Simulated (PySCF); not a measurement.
**Isomerisation enthalpies of C4H8O**

**Experimental background.**

From CRC Handbook of Chemistry and Physics, for the gas at 298.15 K: enthalpy of formation of `CCC(C)=O` (2-butanone) -238.5 kJ/mol; enthalpy of formation of `CC(C)C=O` -215.7 kJ/mol; enthalpy of formation of `C1CCOC1` -184.1 kJ/mol; enthalpy of formation of `C=COCC` (ethyl vinyl ether) -140.8 kJ/mol.

The runs below try to reproduce these values; the comparison stands at the end.

Differences of these values give the isomerisation enthalpies. Geometries: PBE0-D3(BJ)/def2-SVP; runs in PySCF, gas phase, with a dispersion term only where the level names one. Total electronic energies (Eh):

| SMILES | PBE0-D3(BJ)/def2-SVP | PBE0/pcSseg-1 | B97-2/pcSseg-2 | BHandHLYP/pcSseg-2 | CAM-B3LYP/pcSseg-2 | LC-wPBE/pcSseg-2 |
| --- | --- | --- | --- | --- | --- | --- |
| CCC(C)=O | -232.03282 | -232.16830 | -232.47546 | -232.41657 | -232.44561 | -232.41877 |
| CC(C)C=O | -232.02223 | -232.15737 | -232.46410 | -232.40521 | -232.43425 | -232.40742 |
| C1CCOC1 | -232.01750 | -232.14976 | -232.45534 | -232.39710 | -232.42585 | -232.40497 |
| C=COCC | -231.99417 | -232.12936 | -232.43822 | -232.38086 | -232.41040 | -232.37882 |

Geometry of `CCC(C)=O` (Å):
```
atom  x, y, z in Å
C1    -1.821   -0.125    0.840
C2    -0.446   -0.555    0.374
C3     0.490    0.606    0.101
C4     1.896    0.252   -0.322
O5     0.129    1.753    0.213
H6    -2.464   -0.995    1.036
H7    -1.755    0.472    1.762
H8    -2.311    0.507    0.085
H9    -0.503   -1.155   -0.552
H10    0.044   -1.219    1.108
H11    2.390   -0.351    0.456
H12    1.880   -0.359   -1.238
H13    2.471    1.169   -0.500
```

Geometry of `CC(C)C=O` (Å):
```
atom  x, y, z in Å
C1     0.5111    1.3094   -0.2305
C2     0.2114   -0.0740    0.3177
C3    -1.2836   -0.3771    0.4206
C4     0.8917   -1.1566   -0.4852
O5     1.5937   -0.9703   -1.4418
H6     0.1197    1.4138   -1.2540
H7     0.0508    2.0881    0.3955
H8     1.5939    1.4924   -0.2775
H9     0.6397   -0.1727    1.3358
H10   -1.7688   -0.2906   -0.5647
H11   -1.4696   -1.3938    0.8014
H12   -1.7778    0.3310    1.1018
H13    0.6879   -2.1997   -0.1191
```

Geometry of `C1CCOC1` (Å):
```
atom  x, y, z in Å
C1    -0.9168    0.4046   -0.3778
C2     0.4242    0.9775    0.0669
C3     1.3136   -0.2594   -0.0010
O4     0.4781   -1.3645    0.2773
C5    -0.8782   -0.9713    0.2748
H6    -0.9440    0.3078   -1.4757
H7    -1.7837    1.0066   -0.0696
H8     0.3558    1.3482    1.1027
H9     0.7858    1.8028   -0.5633
H10    2.1426   -0.2333    0.7260
H11    1.7592   -0.3703   -1.0089
H12   -1.4740   -1.7255   -0.2647
H13   -1.2624   -0.9234    1.3135
```

Geometry of `C=COCC` (Å):
```
atom  x, y, z in Å
C1     2.196    0.010   -0.413
C2     1.440    0.705    0.446
O3     0.115    0.634    0.631
C4    -0.612   -0.274   -0.164
C5    -2.069   -0.180    0.215
H6     1.794   -0.736   -1.100
H7     3.270    0.193   -0.434
H8     1.878    1.447    1.121
H9    -0.461   -0.033   -1.233
H10   -0.225   -1.298   -0.005
H11   -2.666   -0.882   -0.385
H12   -2.210   -0.423    1.278
H13   -2.450    0.837    0.042
```

Zero-point and thermal terms are left out, so the computed numbers are electronic energies.

**Comparison with experiment**

Relative to `CCC(C)=O`, the lowest by measurement, in kJ/mol (measured: enthalpies at 298.15 K; computed: electronic energies):

```tsv
SMILES	measured	PBE0-D3(BJ)/def2-SVP	PBE0/pcSseg-1	B97-2/pcSseg-2	BHandHLYP/pcSseg-2	CAM-B3LYP/pcSseg-2	LC-wPBE/pcSseg-2
CCC(C)=O	0.0	0.0	0.0	0.0	0.0	0.0	0.0
CC(C)C=O	22.8	27.8	28.7	29.8	29.8	29.8	29.8
C1CCOC1	54.4	40.2	48.7	52.8	51.1	51.9	36.2
C=COCC	97.7	101.5	102.2	97.8	93.8	92.4	104.9
```

Measured values: -238.5 kJ/mol (298.15 K; CRC Handbook of Chemistry and Physics) for the first row; the others come from the same table. Mean unsigned miss over the other isomers: B97-2/pcSseg-2 2.9, BHandHLYP/pcSseg-2 4.7, CAM-B3LYP/pcSseg-2 4.9, PBE0/pcSseg-1 5.4, PBE0-D3(BJ)/def2-SVP 7.7, LC-wPBE/pcSseg-2 10.8 kJ/mol. One conformer stands for `CCC(C)=O`, `CC(C)C=O` and `C=COCC`, not necessarily the lowest, while the measurement averages over conformers. Where a level misses, the cause wasn't examined.

Wall-clock times with 13 atoms in the input: PBE0/pcSseg-1 NMR shielding (4 runs), 6.2 to 12 s each; PBE0-D3(BJ)/def2-SVP geometry optimisation (4 runs), 27 to 71 s each; B97-2/pcSseg-2 NMR shielding (4 runs), 30 to 61 s each; BHandHLYP/pcSseg-2 NMR shielding (4 runs), 26 to 73 s each; CAM-B3LYP/pcSseg-2 NMR shielding (4 runs), 40 to 90 s each; LC-wPBE/pcSseg-2 NMR shielding (4 runs), 48 s to 2.1 min each. They ran on one thread (processor not recorded). This isn't a like-for-like benchmark.
